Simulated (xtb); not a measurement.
xtb input (GFN2-xTB):

```bash
xtb mol.xyz --gfn 2 --sp --chrg 0 --uhf 0
```
mol.xyz:
```
1

Ba     0.00000000     0.00000000     0.00000000
```

Output:

```
           -------------------------------------------------
          |                Calculation Setup                |
           -------------------------------------------------

           -------------------------------------------------
          |                 G F N 2 - x T B                 |
           -------------------------------------------------

        Reference                      10.1021/acs.jctc.8b01176
      * Hamiltonian:
        H0-scaling (s, p, d)           1.850000    2.230000    2.230000
        zeta-weighting                 0.500000
      * Dispersion:
        s8                             2.700000
        a1                             0.520000
        a2                             5.000000
        s9                             5.000000
      * Repulsion:
        kExp                           1.500000    1.000000
        rExp                           1.000000
      * Coulomb:
        alpha                          2.000000
        third order                    shell-resolved
        anisotropic                    true
        a3                             3.000000
        a5                             4.000000
        cn-shift                       1.200000
        cn-exp                         4.000000
        max-rad                        5.000000

          ...................................................
          :                      SETUP                      :
          :.................................................:
          :  # basis functions                  10          :
          :  # atomic orbitals                   9          :
          :  # shells                            3          :
          :  # electrons                         2          :
          :  max. iterations                   250          :
          :  Hamiltonian                  GFN2-xTB          :
          :  restarted?                      false          :
          :  GBSA solvation                  false          :
          :  PC potential                    false          :
          :  electronic temp.          300.0000000     K    :
          :  accuracy                    1.0000000          :
          :  -> integral cutoff          0.2500000E+02      :
          :  -> integral neglect         0.1000000E-07      :
          :  -> SCF convergence          0.1000000E-05 Eh   :
          :  -> wf. convergence          0.1000000E-03 e    :
          :  Broyden damping             0.4000000          :
          :  net charge                          0          :
          :  unpaired electrons                  0          :
          ...................................................

 iter      E             dE          RMSdq      gap      omega  full diag
   1     -0.4336420 -0.433642E+00  0.437E-16    3.77       3.8  T
   2     -0.4336420  0.000000E+00  0.349E-16    3.77       3.8  T
   3     -0.4336420  0.000000E+00  0.269E-16    3.77       3.8  T

   *** convergence criteria satisfied after 3 iterations ***

         #    Occupation            Energy/Eh            Energy/eV
      -------------------------------------------------------------
         1        2.0000           -0.2168210              -5.9000 (HOMO)
         2                         -0.0784008              -2.1334 (LUMO)
         3                         -0.0784008              -2.1334
         4                         -0.0784008              -2.1334
         5                         -0.0556716              -1.5149
         6                         -0.0556716              -1.5149
       ...                                ...                  ...
         9                         -0.0556716              -1.5149
      -------------------------------------------------------------
                  HL-Gap            0.1384202 Eh            3.7666 eV
             Fermi-level           -0.1476109 Eh           -4.0167 eV

 SCC (total)                   0 d,  0 h,  0 min,  0.001 sec
 SCC setup                      ...        0 min,  0.000 sec (  8.512%)
 Dispersion                     ...        0 min,  0.000 sec (  2.320%)
 classical contributions        ...        0 min,  0.000 sec (  0.591%)
 integral evaluation            ...        0 min,  0.000 sec ( 23.494%)
 iterations                     ...        0 min,  0.000 sec ( 51.857%)
 molecular gradient             ...        0 min,  0.000 sec (  6.303%)
 printout                       ...        0 min,  0.000 sec (  6.347%)

         :::::::::::::::::::::::::::::::::::::::::::::::::::::
         ::                     SUMMARY                     ::
         :::::::::::::::::::::::::::::::::::::::::::::::::::::
         :: total energy              -0.433642020732 Eh    ::
         :: gradient norm              0.000000000000 Eh/a0 ::
         :: HOMO-LUMO gap              3.766605000000 eV    ::
         ::.................................................::
         :: SCC energy                -0.433642020732 Eh    ::
         :: -> isotropic ES            0.000000000000 Eh    ::
         :: -> anisotropic ES          0.000000000000 Eh    ::
         :: -> anisotropic XC          0.000000000000 Eh    ::
         :: -> dispersion              0.000000000000 Eh    ::
         :: repulsion energy           0.000000000000 Eh    ::
         :: add. restraining           0.000000000000 Eh    ::
         :: total charge               0.000000000000 e     ::
         :::::::::::::::::::::::::::::::::::::::::::::::::::::

           -------------------------------------------------
          |                Property Printout                |
           -------------------------------------------------

    * Orbital Energies and Occupations

         #    Occupation            Energy/Eh            Energy/eV
      -------------------------------------------------------------
         1        2.0000           -0.2168210              -5.9000 (HOMO)
         2                         -0.0784008              -2.1334 (LUMO)
         3                         -0.0784008              -2.1334
         4                         -0.0784008              -2.1334
         5                         -0.0556716              -1.5149
         6                         -0.0556716              -1.5149
         7                         -0.0556716              -1.5149
         8                         -0.0556716              -1.5149
         9                         -0.0556716              -1.5149
      -------------------------------------------------------------
                  HL-Gap            0.1384202 Eh            3.7666 eV
             Fermi-level           -0.1476109 Eh           -4.0167 eV

     #   Z          covCN         q      C6AA      α(0)
     1  56 Ba       0.000     0.000  6040.189   288.366

 Mol. C6AA /au·bohr⁶  :       6040.189438
 Mol. C8AA /au·bohr⁸  :    1869326.660684
 Mol. α(0) /au        :        288.366313

Wiberg/Mayer (AO) data.
largest (>0.10) Wiberg bond orders for each atom

 ---------------------------------------------------------------------------
     #   Z sym  total        # sym  WBO       # sym  WBO       # sym  WBO
 ---------------------------------------------------------------------------
     1  56 Ba   0.000
 ---------------------------------------------------------------------------

molecular dipole:
                 x           y           z       tot (Debye)
 q only:        0.000       0.000       0.000
   full:        0.000       0.000       0.000       0.000
molecular quadrupole (traceless):
                xx          xy          yy          xz          yz          zz
 q only:        0.000       0.000       0.000       0.000       0.000       0.000
  q+dip:        0.000       0.000       0.000       0.000       0.000       0.000
   full:        0.000       0.000       0.000       0.000       0.000       0.000
Note: The following floating-point exceptions are signalling: IEEE_UNDERFLOW_FLAG IEEE_DENORMAL
normal termination of xtb

           -------------------------------------------------
          | TOTAL ENERGY               -0.433642020732 Eh   |
          | GRADIENT NORM               0.000000000000 Eh/α |
          | HOMO-LUMO GAP               3.766605000000 eV   |
           -------------------------------------------------

------------------------------------------------------------------------
------------------------------------------------------------------------
 total:
 SCF:
```
